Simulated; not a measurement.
# Rh: computed property card

Rh:
```
CELL_PARAMETERS angstrom
      0.00000     1.89673     1.89673
      1.89673     0.00000     1.89673
      1.89673     1.89673     0.00000
ATOMIC_POSITIONS crystal
  Rh 0.00000 0.00000 0.00000
```

Space group Fm-3m (No. 225), fcc (Cu type); conventional cell a = b = c = 3.793 Å, α = β = γ = 90.00°.

Method: plane-wave PAW PBE+D3(BJ). Structure relaxed to zero pressure with the same functional. Other levels are named where they apply.

Cell and energy:

```json
{
  "volume_per_atom": "13.65 Å³",
  "density": "12.52 g/cm³"
}
```

Electronic structure:

```json
{
 "electronic_character": "metallic (no gap)",
 "Density of states at the Fermi level": "1.3 states/eV per atom (mean over ±0.08 eV)"
}
```

Mechanics:

```json
{
 "Bulk modulus (Birch–Murnaghan fit)": "281 GPa",
 "Pressure derivative B′": "5.1",
 "Elastic constants (relaxed ions, GPa)": "C11 = 448, C12 = 198, C44 = 205",
 "mechanical_stability": "stable (all eigenvalues of C positive)",
 "hill_bulk_and_shear_moduli": "281 and 168 GPa",
 "Young's modulus": "421 GPa",
 "Poisson's ratio": "0.25",
 "debye_temperature_from_the_elastic_constants": "507 K"
}
```

Measured values beside these (the calculation is for a static lattice, so differences also hold thermal and zero-point effects unless the basis says static lattice):

| quantity | measured | PBE+D3(BJ) | basis and source |
|---|---|---|---|
| a (Å) | 3.794 | 3.793 | static lattice; 0 K; static lattice: zero-point anharmonic expansion removed; as given in Daniel Mejia-Rodriguez, S. B. Trickey, Physical review. B. (2018), arXiv:1807.09216 |
| B₀ (GPa) | 271 | 281 | static lattice; 0 K; corrected for temperature and zero-point phonon effects; as given in H. Levämäki, M. P. J. Punkkinen, K. Kokko et al., Physical Review B (2014), arXiv:1402.3671 |
| C11 (GPa) | 413 | 448 | temperature not stated; as given in Michael J. Mehl, Dimitrios A. Papaconstantopoulos, Physical review. B, Condensed matter (1996), arXiv:mtrl-th/9602003 |
| C12 (GPa) | 194 | 198 | temperature not stated; as given in Michael J. Mehl, Dimitrios A. Papaconstantopoulos, Physical review. B, Condensed matter (1996), arXiv:mtrl-th/9602003 |
| C44 (GPa) | 184 | 205 | temperature not stated; as given in Michael J. Mehl, Dimitrios A. Papaconstantopoulos, Physical review. B, Condensed matter (1996), arXiv:mtrl-th/9602003 |

The cell was relaxed with PBE+D3(BJ) under the symmetry of its start. The run is not spin-polarised. The pairwise dispersion correction was not fitted to metals. As this level gives no gap, shear constants depend on the k-mesh and smearing (Fermi–Dirac, 0.1 eV here). On the denser mesh and wider smearing of the elastic run this cell carries a stress of 0.4 GPa. Spin–orbit coupling is left out wherever it is not named.

Potentials: the earlier of the program's two PAW sets.
